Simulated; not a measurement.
Question: IrO$_{2}$ (rutile, P4_2/mnm) is relaxed with plane-wave PAW PBE. What lattice parameters of the conventional cell result?

Answer: a = 4.528 Å, c = 3.181 Å.

Question: Give the free coordinates with the occupied sites.

Answer: In one choice of origin and axes:

| atom | site | symmetry | x | y | z |
|---|---|---|---|---|---|
| Ir | 2a | m.mm | 0.0000 | 0.0000 | 0.0000 |
| O | 4f | m.2m | 0.3086 | 0.3086 | 0.0000 |

Question: Is it a metal or does it have a gap at this level?

Answer: No gap at this level.

Measured, for comparison: a (Å) 4.505 [room temperature; as given in Zenji Hiroi, Progress in Solid State Chemistry (2015), arXiv:1503.02262] against 4.528; c (Å) 3.159 [room temperature; as given in Zenji Hiroi, Progress in Solid State Chemistry (2015), arXiv:1503.02262] against 3.181. The calculation is for a static lattice.

The PBE relaxation kept the symmetry of its start. The run is not spin-polarised. Scalar-relativistic: spin–orbit coupling is off unless named, which matters more the heavier the elements.

Potentials: the earlier of the program's two PAW sets.
